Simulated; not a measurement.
In PBEsol in a plane-wave PAW code, BaTe in the rock salt structure (Fm-3m) relaxes to a = 6.942 Å. Ba has 6 nearest neighbours from 3.47 Å (octahedral); Te has 6 nearest neighbours from 3.47 Å (octahedral). Its formation energy from the elements is -1.79 eV/atom, with no fitted shifts.

The Kohn–Sham gap is 1.46 eV (indirect). The valence maximum lies at Γ and the conduction minimum at X (3 equivalent valleys). HSE06 on the same cell gives 2.23 eV. Gap from PBEsol with spin–orbit coupling: 1.19 eV. The electron mass is 0.26, 0.26, 1.3 mₑ (principal values).

The bulk modulus is 32.1 GPa. The relaxed-ion elastic constants in GPa are C11 = 78.3, C12 = 9.0, C44 = 11.0. The elastic constants imply a Debye temperature near 176 K. Perturbation theory gives ε∞ = 6.25. Born charges are Ba +2.58, Te -2.58 e.

Measured, for comparison: gap (eV) 3.08 [optical gap; below room temperature; 113 K; as given in M J Lucero, T M Henderson, G E Scuseria, Journal of Physics Condensed Matter (2012), arXiv:1111.4515] against 1.46 (1.19 with spin–orbit coupling); HSE06 2.23; a (Å) 7.007 [room temperature; as given in M J Lucero, T M Henderson, G E Scuseria, Journal of Physics Condensed Matter (2012), arXiv:1111.4515] against 6.942. The calculation is for a static lattice.

The cell was relaxed with PBEsol under the symmetry of its start. The references are the lowest solids computed at this level, not always the standard phases. Spin–orbit coupling is left out wherever it is not named.

Potentials: the later of the program's two PAW sets.
